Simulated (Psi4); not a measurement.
# r2SCAN/cc-pVDZ run of C3H6 (propene)

Aim: the vertical singlet–triplet gap of C3H6 (propene) at r2SCAN/cc-pVDZ, from 2 runs. 

The calculation is run with Psi4 1.11.

2 further runs of the same task are left out: 2 set aside as unsound or not needed.

**Experimental background.**

From NIST CCCBDB, for the gas: dipole moment 0.36 D.

The runs below are set against these values where they give the same quantity.

### Step 1. The molecule

The species is C3H6 (9 atoms), meant as a singlet with charge 0. As SMILES, `C=CC`. Geometry: relaxed at PBE0-D4/def2-TZVP.

Bond lengths: C1–C2 1.325 Å, C2–C3 1.490 Å, C1–H4 1.086 Å, C1–H5 1.084 Å, C2–H6 1.088 Å, C3–H7 1.095 Å, C3–H8 1.095 Å, C3–H9 1.092 Å. Some angles: C1–C2–C3 125.1°, C1–C2–H6 118.7°, C3–C2–H6 116.2°, C2–C1–H4 121.4°, C2–C1–H5 121.6°, C2–C3–H7 111.0°, C2–C3–H8 111.0°, C2–C3–H9 111.5°, H4–C1–H5 117.0°, H7–C3–H8 106.6°.

### Step 2. Energy and forces at r2SCAN/cc-pVDZ

Contents of c3h6.xyz:

```xyz
9
C3H6
C     -1.129400     0.554100    -0.580200
C      0.157600     0.266300    -0.447400
C      0.744900    -0.543600     0.656400
H     -1.864800     0.202700     0.137400
H     -1.495500     1.149800    -1.408200
H      0.857000     0.641500    -1.192300
H      1.261600    -1.425300     0.264300
H      1.490400     0.033400     1.212800
H     -0.021900    -0.879100     1.357300
```

Contents of run.py:

```python
import numpy as np
from ase.calculators.psi4 import Psi4
from ase.io import read

atoms = read('c3h6.xyz')
calc = Psi4(atoms=atoms, method='r2scan', basis='cc-pVDZ', memory='1600MB', num_threads=1, charge=0, multiplicity=1, label='c3h6', reference='rks')
calc.psi4.set_options({'puream': True, 'e_convergence': 1e-09, 'd_convergence': 1e-08, 'scf_type': 'pk', 'dft_radial_points': 99, 'dft_spherical_points': 590})
atoms.calc = calc

forces = atoms.get_forces()
print(f'energy: {atoms.get_potential_energy():.6f} eV')
print('forces / eV A^-1')
print(np.round(forces, 5))
```

Started as:

```
$ python run.py
```

c3h6.dat:

```text
[...]
  Running in c1 symmetry.
[...]
  Nuclear repulsion =   70.998120861376321
[...]
  Multiplicity = 1
[...]
  Nalpha       = 12
  Nbeta        = 12
[...]
    Number of basis functions: 72
[...]
   @RKS iter   1:  -117.48248815362572   -2.14491e-01   1.07131e-02 DIIS/ADIIS
[...]
   @RKS iter  11:  -117.82901675161557   -6.77858e-12   5.66054e-09 DIIS
[...]
    Orbital Energies [Eh]
    ---------------------
    Doubly Occupied:
       1A    -10.048157     2A    -10.042334     3A    -10.033339
       4A     -0.753206     5A     -0.651199     6A     -0.518829
       7A     -0.431961     8A     -0.386135     9A     -0.380246
      10A     -0.336210    11A     -0.310464    12A     -0.231802
[...]
  @RKS Final Energy:  -117.82901675161557
   => Energetics <=
    Nuclear Repulsion Energy =             70.9981208613763215
    One-Electron Energy =                -297.3491907163656833
    Two-Electron Energy =                 126.9391753036642569
    DFT Exchange-Correlation Energy =     -18.4171222002904678
    Empirical Dispersion Energy =           0.0000000000000000
    VV10 Nonlocal Energy =                  0.0000000000000000
    Total Energy =                       -117.8290167516155691
[...]
 Multipole Moments:
 ------------------------------------------------------------------------------------
     Multipole            Electronic (a.u.)      Nuclear  (a.u.)        Total (a.u.)
 ------------------------------------------------------------------------------------
 L = 1.  Multiply by 2.5417464519 to convert [e a0] to [Debye]
 Dipole X            :         -0.3971531            0.5462822            0.1491292
 Dipole Y            :          0.5997042           -0.6666794           -0.0669752
 Dipole Z            :         -0.8267987            0.8939091            0.0671104
 Magnitude           :                                                    0.1767173
[...]
  -Total Gradient:
     Atom            X                  Y                   Z
    ------   -----------------  -----------------  -----------------
       1        0.007998898130    -0.001939795856     0.001048443336
       2       -0.008052264708     0.003326910839    -0.003183029531
       3        0.001427047453    -0.001571035486     0.001977629077
       4        0.004660183503     0.002329473110    -0.004683163861
       5        0.002330991670    -0.003832210132     0.005318640747
       6       -0.004866717464    -0.002342786742     0.004797783498
       7       -0.003231221492     0.004885352013     0.001889229561
       8       -0.004412681068    -0.002831370369    -0.003129151685
       9        0.004156164595     0.001974372499    -0.004037185811
[...]
```

Standard output:

```text
energy: -3206.290860 eV
forces / eV A^-1
[[-0.41132  0.09975 -0.05391]
 [ 0.41406 -0.17108  0.16368]
 [-0.07338  0.08079 -0.10169]
 [-0.23964 -0.11979  0.24082]
 [-0.11986  0.19706 -0.2735 ]
 [ 0.25026  0.12047 -0.24671]
 [ 0.16616 -0.25121 -0.09715]
 [ 0.22691  0.14559  0.16091]
 [-0.21372 -0.10153  0.2076 ]]
```

Wall time 45 s (1 thread of AMD EPYC 7R43 (Zen 3), shared host); peak memory 1.1 GiB.

### Step 3. The triplet

Contents of job.py:

```python
import psi4

psi4.set_memory('1600 MB')
psi4.set_num_threads(1)
psi4.core.set_output_file('c3h6.out', False)

geom = psi4.geometry("""
0 3
C
C 1 1.325456
C 2 1.489709 1 125.10552
H 1 1.08593 2 121.40526 3 0.01461
H 1 1.08373 4 116.99948 2 -179.99505
H 2 1.08849 1 118.71729 5 0.01561
H 3 1.094585 2 111.01457 6 -59.19719
H 3 1.09466 7 106.56977 2 -120.99905
H 3 1.091697 7 108.30056 8 -116.32554
units angstrom
symmetry c1
no_reorient
no_com
""")

psi4.set_options({
    'basis': 'cc-pVDZ',
    'reference': 'uks',
    'puream': True,
    'e_convergence': 1e-09,
    'd_convergence': 1e-08,
    'scf_type': 'pk',
    'dft_radial_points': 99,
    'dft_spherical_points': 590,
    'maxiter': 100,
})

E, wfn = psi4.gradient("r2scan", return_wfn=True)
psi4.oeprop(wfn, "DIPOLE", "MAYER_INDICES", "LOWDIN_CHARGES", title="R2SCAN")
print('gradient / Eh bohr^-1')
print(E.np.round(6))
print(f'energy = {wfn.energy():.10f} Eh')
```

Started as:

```
$ python job.py
```

c3h6.out:

```text
[...]
  Running in c1 symmetry.
[...]
  Nuclear repulsion =   70.998131704016544
[...]
  Multiplicity = 3
[...]
  Nalpha       = 13
  Nbeta        = 11
[...]
    Number of basis functions: 72
[...]
   @UKS iter   1:  -117.33096577446648   -6.29679e-02   1.05360e-02 ADIIS/DIIS
[...]
   @UKS iter  13:  -117.67206473229832   -1.89004e-12   4.14390e-09 DIIS
[...]
   @S^2 Observed:                2.010847073E+00
[...]
    Orbital Energies [Eh]
    ---------------------
    Alpha Occupied:
       1A    -10.042446     2A    -10.041758     3A    -10.038044
       4A     -0.779771     5A     -0.663531     6A     -0.529638
       7A     -0.440804     8A     -0.393134     9A     -0.392290
      10A     -0.342415    11A     -0.312354    12A     -0.292980
      13A     -0.070563
    Alpha Virtual:
      14A      0.077883    15A      0.101958    16A      0.115665
      17A      0.142425    18A      0.150542    19A      0.162357
      20A      0.254714    21A      0.348412    22A      0.402398
      23A      0.416696    24A      0.428385    25A      0.473979
[...]
  @UKS Final Energy:  -117.67206473229832
   => Energetics <=
    Nuclear Repulsion Energy =             70.9981317040165436
    One-Electron Energy =                -297.1069787956744221
    Two-Electron Energy =                 126.9314471858956210
    DFT Exchange-Correlation Energy =     -18.4946648265360665
    Empirical Dispersion Energy =           0.0000000000000000
    VV10 Nonlocal Energy =                  0.0000000000000000
    Total Energy =                       -117.6720647322983240
[...]
  -Total Gradient:
     Atom            X                  Y                   Z
    ------   -----------------  -----------------  -----------------
       1       -0.000004547167     0.003965341597     0.202458669427
       2        0.000003130551     0.000024197020    -0.209230639785
       3        0.000037251312    -0.012594221846     0.013420420997
       4        0.000011056254     0.003140840382     0.005158675271
       5       -0.000009576460    -0.002941606653     0.005363042963
       6        0.000009181729    -0.003222470676    -0.004943305041
       7       -0.006596613990     0.002686649535    -0.007593995071
       8        0.006548829960     0.002680507875    -0.007564364905
       9        0.000001355567     0.006236268905     0.002958823181
[...]
 Multipole Moments:
 ------------------------------------------------------------------------------------
     Multipole            Electronic (a.u.)      Nuclear  (a.u.)        Total (a.u.)
 ------------------------------------------------------------------------------------
 L = 1.  Multiply by 2.5417464519 to convert [e a0] to [Debye]
 Dipole X            :          0.0002097           -0.0002276           -0.0000180
 Dipole Y            :          0.9264733           -0.9783208           -0.0518475
 Dipole Z            :         -0.6494851            0.7647536            0.1152685
 Magnitude           :                                                    0.1263922
[...]
```

Standard output:

```text
gradient / Eh bohr^-1
[[-5.00000e-06  3.96500e-03  2.02459e-01]
 [ 3.00000e-06  2.40000e-05 -2.09231e-01]
 [ 3.70000e-05 -1.25940e-02  1.34200e-02]
 [ 1.10000e-05  3.14100e-03  5.15900e-03]
 [-1.00000e-05 -2.94200e-03  5.36300e-03]
 [ 9.00000e-06 -3.22200e-03 -4.94300e-03]
 [-6.59700e-03  2.68700e-03 -7.59400e-03]
 [ 6.54900e-03  2.68100e-03 -7.56400e-03]
 [ 1.00000e-06  6.23600e-03  2.95900e-03]]
energy = -117.6720647323 Eh
```

Run time: 80 s. Hardware: 1 thread of AMD EPYC 7R43 (Zen 3), shared host; peak memory 1.1 GiB.

### Step 4. Summary of results

At r2SCAN/cc-pVDZ:

| quantity | value |
| --- | --- |
| singlet: total energy | -117.82902 Eh |
| singlet: dipole moment | 0.45 D |
| singlet: HOMO energy | -6.31 eV |
| singlet: LUMO energy | -0.10 eV |
| singlet: HOMO–LUMO gap | 6.21 eV |
| singlet: largest force on an atom | 0.477 eV/Å |
| triplet: total energy | -117.67206 Eh |
| triplet: dipole moment | 0.32 D |
| triplet: HOMO energy (highest over α and β) | -1.92 eV |
| triplet: ⟨S²⟩ | 2.011 |
| triplet: largest force on an atom | 10.759 eV/Å |
| vertical energy of the triplet above the singlet | 4.271 eV |

**Reading.** At this shape the triplet lies 4.27 eV (98 kcal/mol) above the singlet. The largest force (singlet) is 0.48 eV/Å: the shape isn't a stationary point for this species at this level. At r2SCAN/cc-pVDZ: The measured dipole moment is 0.36 D (NIST CCCBDB); the computed value is 0.09 D (25 %) too high.
